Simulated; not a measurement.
**BaTiO3, first-principles data**

BaTiO3:
Space group Pm-3m (No. 221); a = b = c = 3.9944 Å, α = β = γ = 90.00°

```json
[
 {"atom": "Ba", "site": "1b", "symmetry": "m-3m", "x": "0.5000", "y": "0.5000", "z": "0.5000"},
 {"atom": "Ti", "site": "1a", "symmetry": "m-3m", "x": "0.0000", "y": "0.0000", "z": "0.0000"},
 {"atom": "O", "site": "3d", "symmetry": "4/mm.m", "x": "0.0000", "y": "0.0000", "z": "0.5000"}
]
```

Space group Pm-3m (No. 221), cubic perovskite; conventional cell a = b = c = 3.9944 Å, α = β = γ = 90.00°.

Method: r²SCAN (plane waves, PAW). The cell and atoms are relaxed at this level. Other levels are named where they apply.

### Cell and energy

```json
{
  "volume_per_atom": "12.75 Å³",
  "density": "6.08 g/cm³",
  "Formation energy from the elements (no fitted shifts)": "-3.37 eV/atom"
}
```

### Electronic structure

```json
{
  "band_gap": "2.18 eV (indirect)",
  "valence_band_maximum": "at R",
  "conduction_band_minimum": "at Γ",
  "smallest_direct_gap_on_the_standard_path": "2.28 eV",
  "Electron effective mass, band 1 of 3 at the edge": "8.1 along [100], 0.97 along [110], 0.75 along [111] (mₑ)",
  "Electron effective mass, band 2 of 3 at the edge": "0.44 along [100], 0.72 along [110], 0.59 along [111] (mₑ)",
  "Electron effective mass, band 3 of 3 at the edge": "0.44 along [100], 0.44 along [110], 0.59 along [111] (mₑ)",
  "Electron effective mass with spin–orbit coupling, band 1 of 2 at the edge": "1.2 along [100], 0.84 along [110], 0.69 along [111] (mₑ)",
  "Electron effective mass with spin–orbit coupling, band 2 of 2 at the edge": "0.44 along [100], 0.51 along [110], 0.59 along [111] (mₑ)",
  "HSE06 gap on the r²SCAN cell": "3.21 eV",
  "Gap with spin–orbit coupling": "2.16 eV"
}
```

### Mechanics

```json
{
 "Bulk modulus (Birch–Murnaghan fit)": "181 GPa",
 "Pressure derivative B′": "4.5",
 "Elastic constants (relaxed ions, GPa)": "C11 = 315, C12 = 114, C44 = 133",
 "mechanical_stability": "stable (all eigenvalues of C positive)",
 "hill_bulk_and_shear_moduli": "181 and 119 GPa",
 "Young's modulus": "292 GPa",
 "Poisson's ratio": "0.23",
 "debye_temperature_from_the_elastic_constants": "624 K"
}
```

### Dielectric response

```json
{
  "Electronic dielectric constant ε∞ (DFPT)": "6.04",
  "Born charges (a third of the trace)": "Ba +2.74, Ti +7.21, O -3.32 e"
}
```

### Phonons

```json
{
  "Highest zone-centre frequency (without LO–TO term)": "472 cm⁻¹",
  "zone_centre_stability": "unstable, softest mode 226i cm⁻¹",
  "dynamical_stability_on_the_path": "unstable, down to 227i cm⁻¹"
}
```

### Charges

```json
{
  "bader_charges": "Ba +1.57, Ti +2.32, O -1.30 e"
}
```

Measured values beside these (the calculation is for a static lattice, so differences also hold thermal and zero-point effects unless the basis says static lattice):

| quantity | measured | r²SCAN | basis and source |
|---|---|---|---|
| gap (eV) | 3.20 | 2.18 (2.16 with spin–orbit coupling); HSE06 3.21 | temperature not stated; as given in Yu-ichiro Matsushita, Kazuma Nakamura, Atsushi Oshiyama, Physical Review B (2011), arXiv:1104.2769 |
| a (Å) | 4.001 | 3.994 | high temperature; as given in Yubo Zhang, Jianwei Sun, John P. Perdew et al., Physical review. B. (2017), arXiv:1702.04817 |
| B₀ (GPa) | 162 | 181 | temperature not stated; as given in Yu-ichiro Matsushita, Kazuma Nakamura, Atsushi Oshiyama, Physical Review B (2011), arXiv:1104.2769 |
| ε∞ | 5.40 | 6.04 | temperature not stated; as given in arXiv:cond-mat/9706294 |

This is a known high-temperature phase of the composition, computed here at zero pressure and temperature. The r²SCAN relaxation kept the symmetry of its start. No spin polarisation was allowed. The references are the lowest solids computed at this level, not always the standard phases (solids in place of the gases). Scalar-relativistic: spin–orbit coupling is off unless named, which matters more the heavier the elements.

Potentials: the earlier of the program's two PAW sets. The files were generated under PBE; for other functionals the program regenerates the frozen cores, and for LDA and PBEsol the local potential too.
